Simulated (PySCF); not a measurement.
Calculation: CAM-B3LYP-D3(BJ)/def2-TZVP run with PySCF.

```python
import json, numpy as np
from pyscf import gto, dft
from fastk import lowrank_exchange
atoms = """
C      1.265889    -0.541114     0.136845
C      0.359507     0.362243    -0.192080
C     -1.113106     0.209269    -0.000910
H      2.321707    -0.371811    -0.027123
H      0.983634    -1.487457     0.583862
H      0.688945     1.296533    -0.637856
H     -1.508097     0.999551     0.641469
H     -1.641041     0.285156    -0.954190
H     -1.357441    -0.752369     0.449983
"""
def scf(charge, spin, dm0=None):
    mol = gto.M(atom=atoms, basis='def2-tzvp', ecp={}, charge=charge, spin=spin, verbose=4, max_memory=5040)
    mf = dft.KS(mol, xc='cam-b3lyp').density_fit(auxbasis="def2-universal-jkfit")
    mf.disp = 'd3bj'
    mf.grids.level = 3
    mf.conv_tol = 1e-8
    mf.max_cycle = 60
    mf.kernel(dm0)
    if not mf.converged:
        mf = mf.newton().run(mf.mo_coeff, mf.mo_occ).undo_soscf()
    return mf
mf = scf(0, 0)
lowrank_exchange(mf)  # same exchange matrices as the stock routine, built faster for response steps
e, occ = np.ravel(mf.mo_energy), np.ravel(mf.mo_occ)
ev = 27.211386245988
occupied, empty = np.sort(e[occ > 0]) * ev, np.sort(e[occ == 0]) * ev
print("highest occupied levels (eV):", np.round(occupied[-6:], 3))
print("lowest empty levels (eV):", np.round(empty[:6], 3))
res = dict(converged=bool(mf.converged), energy=mf.e_tot, dispersion=float(mf.get_dispersion()) if mf.do_disp() else 0.0, nlc=bool(mf.do_nlc()), nao=mf.mol.nao, cycles=mf.cycles,
           occupied=occupied[-8:].tolist(), empty=empty[:8].tolist(), dipole=mf.dip_moment().tolist(), s2=float(mf.spin_square()[0]),
           mulliken=mf.mulliken_pop(verbose=3)[1].tolist(), meta_lowdin=mf.mulliken_meta(verbose=3)[1].tolist())
mf.grids = dft.gen_grid.Grids(mf.mol).set(level=1).build()  # coarser grid for the response steps
for singlet, n in ((True, 6), (False, 3)):
    td = mf.TDA(); td.singlet = singlet; td.nstates = n; td.conv_tol = 1e-4; td.kernel(); td.analyze(verbose=3)
    res["singlets" if singlet else "triplets"] = dict(e=(td.e * ev).tolist(), converged=np.ravel(td.converged).tolist(), f=td.oscillator_strength().tolist() if singlet else None)
json.dump(res, open("result.json", "w"))
```

Output (fastk is a local helper that only speeds up exchange builds; the second block of atomic charges is the meta-Löwdin one):

```
nuclear repulsion = 71.0724904502362
number of shells = 57
number of NR pGTOs = 186
number of NR cGTOs = 129
basis = def2-tzvp
ecp = {}

******** <class 'pyscf.df.df_jk.DFRKS'> ********
method = DFRKS
initial guess = minao
damping factor = 0
level_shift factor = 0
DIIS = <class 'pyscf.scf.diis.CDIIS'>
diis_start_cycle = 1
diis_space = 8
diis_damp = 0
SCF conv_tol = 1e-08
SCF conv_tol_grad = None
SCF max_cycles = 60
direct_scf = False
XC library pyscf.dft.libxc version 7.1.2
    S. Lehtola, C. Steigemann, M. J. T. Oliveira, and M. A. L. Marques,  SoftwareX 7, 1–5 (2018)
XC functionals = cam-b3lyp
    T. Yanai, D. P. Tew, and N. C. Handy,  Chem. Phys. Lett. 393, 51 (2004)
radial grids:
    Treutler-Ahlrichs [JCP 102, 346 (1995); DOI:10.1063/1.469408] (M4) radial grids

becke partition: Becke, JCP 88, 2547 (1988); DOI:10.1063/1.454033
grids dens level: 3
symmetrized grids: False
small_rho_cutoff = 0
Initial guess from minao.
tot grids = 101208
******** <class 'pyscf.df.df.DF'> ********
auxbasis = def2-universal-jkfit
Create RSH-DF object <pyscf.df.df.DF object at 0xb16162807d0> for omega=0.33
******** <class 'pyscf.df.df.DF'> ********
auxbasis = auxmol.basis = def2-universal-jkfit
Calc dispersion correction with DFTD3.
Parameters: xc=cam-b3lyp, version=d3bj, atm=False
init E= -118.048483361449
  HOMO = -0.304579132990881  LUMO = -0.0376826752727411  gap/eV = 7.26262
cycle= 1 E= -117.860392361988  delta_E= 0.188  |g|= 0.267  |ddm|= 1.99
  HOMO = -0.276852808391698  LUMO = 0.0914918202276623  gap/eV = 10.02317
cycle= 2 E= -117.868828822672  delta_E= -0.00844  |g|= 0.21  |ddm|= 0.308
  HOMO = -0.323457087666558  LUMO = 0.0574672346313108  gap/eV = 10.36548
cycle= 3 E= -117.879752376208  delta_E= -0.0109  |g|= 0.0156  |ddm|= 0.144
  HOMO = -0.321367502721095  LUMO = 0.0597563849742997  gap/eV = 10.37091
cycle= 4 E= -117.879821531716  delta_E= -6.92e-05  |g|= 0.0074  |ddm|= 0.0224
  HOMO = -0.321209209313011  LUMO = 0.0599593649158159  gap/eV = 10.37213
cycle= 5 E= -117.879833210378  delta_E= -1.17e-05  |g|= 0.00269  |ddm|= 0.00585
  HOMO = -0.321253223915289  LUMO = 0.0598580435726284  gap/eV = 10.37057
cycle= 6 E= -117.879835059929  delta_E= -1.85e-06  |g|= 0.000349  |ddm|= 0.00214
  HOMO = -0.321229160796349  LUMO = 0.0598851313901356  gap/eV = 10.37065
cycle= 7 E= -117.879835097243  delta_E= -3.73e-08  |g|= 8.31e-05  |ddm|= 0.000506
  HOMO = -0.321238001391215  LUMO = 0.059879250715003  gap/eV = 10.37073
cycle= 8 E= -117.879835099314  delta_E= -2.07e-09  |g|= 3.55e-05  |ddm|= 0.000128
  HOMO = -0.321234548245855  LUMO = 0.0598821876128888  gap/eV = 10.37071
Extra cycle  E= -117.879835099424  delta_E= -1.11e-10  |g|= 3.11e-05  |ddm|= 4.37e-05
converged SCF energy = -117.879835099424
highest occupied levels (eV): [-14.706 -13.373 -13.142 -11.932 -11.156  -8.741]
lowest empty levels (eV): [1.629 2.411 3.202 3.504 4.211 4.278]
Calc dispersion correction with DFTD3.
Parameters: xc=cam-b3lyp, version=d3bj, atm=False
Dipole moment(X, Y, Z, Debye): -0.35405,  0.18123, -0.05196
 ** Mulliken atomic charges  **
charge of    0C =     -0.28590
charge of    1C =     -0.08428
charge of    2C =     -0.32566
charge of    3H =      0.11804
charge of    4H =      0.11184
charge of    5H =      0.11173
charge of    6H =      0.12125
charge of    7H =      0.12127
charge of    8H =      0.11173
 ** Mulliken atomic charges  **
charge of    0C =     -0.27417
charge of    1C =     -0.08259
charge of    2C =     -0.33354
charge of    3H =      0.11791
charge of    4H =      0.11079
charge of    5H =      0.10874
charge of    6H =      0.11978
charge of    7H =      0.11978
charge of    8H =      0.11328
tot grids = 30376

******** <class 'pyscf.tdscf.rks.TDA'> for <class 'pyscf.df.df_jk.DFRKS'> ********
nstates = 6 singlet
deg_eia_thresh = 1.000e-03
wfnsym = None
conv_tol = 0.0001
eigh lindep = 1e-12
eigh level_shift = 0
eigh max_cycle = 100

Excitation energies (eV)
[7.8868881  8.06376261 8.35037801 8.4750557  8.82997747 9.28977428]

** Singlet excitation energies and oscillator strengths **
Excited State   1:      7.88689 eV    157.20 nm  f=0.0012
Excited State   2:      8.06376 eV    153.75 nm  f=0.5856
Excited State   3:      8.35038 eV    148.48 nm  f=0.0000
Excited State   4:      8.47506 eV    146.29 nm  f=0.0001
Excited State   5:      8.82998 eV    140.41 nm  f=0.0104
Excited State   6:      9.28977 eV    133.46 nm  f=0.0008

******** <class 'pyscf.tdscf.rks.TDA'> for <class 'pyscf.df.df_jk.DFRKS'> ********
nstates = 3 triplet
deg_eia_thresh = 1.000e-03
wfnsym = None
conv_tol = 0.0001
eigh lindep = 1e-12
eigh level_shift = 0
eigh max_cycle = 100

Excitation energies (eV)
[4.48847646 7.69812009 7.85164627]

** Triplet excitation energies and oscillator strengths **
Excited State   1:      4.48848 eV    276.23 nm  f=0.0000
Excited State   2:      7.69812 eV    161.06 nm  f=0.0000
Excited State   3:      7.85165 eV    157.91 nm  f=0.0000
```

Cost: around 50 core-seconds (rough).
